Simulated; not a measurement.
System: zinc-blende CuBr. Method: B3LYP (VWN-RPA form) (plane waves, PAW).

Settings: plane-wave cutoff 460 eV, 8×8×8 k mesh, Fermi–Dirac smearing 0.01 eV, no spin polarisation, scalar-relativistic PAW data made under PBE.

The volume scan:

```csv
V (Å³/atom),E − E_lowest (meV/atom),P (GPa)
23.725,7.89,2.106
24.141,3.42,1.340
24.974,0.00,0.023
25.598,1.54,-0.805
26.222,6.10,-1.516
```

Question: Estimate the bulk modulus and its pressure derivative from these points.

Answer: V0 = 24.991 Å³/atom, B0 = 35.5 GPa, B′ = 5.1 (fit to the energies at full precision).

Measured, for comparison: bulk modulus 36.6 GPa (temperature not stated, not corrected to a static lattice; as tabulated in Gopakumar et al. (2017), arXiv:1612.07068); equilibrium volume per atom 22.86 Å³/atom (low temperature, extrapolated to low temperature; as tabulated in arXiv:1206.3780). Computed (rounded) less measured: bulk modulus -3 %, equilibrium volume per atom +9.3 %.

Computed values are for the static lattice.
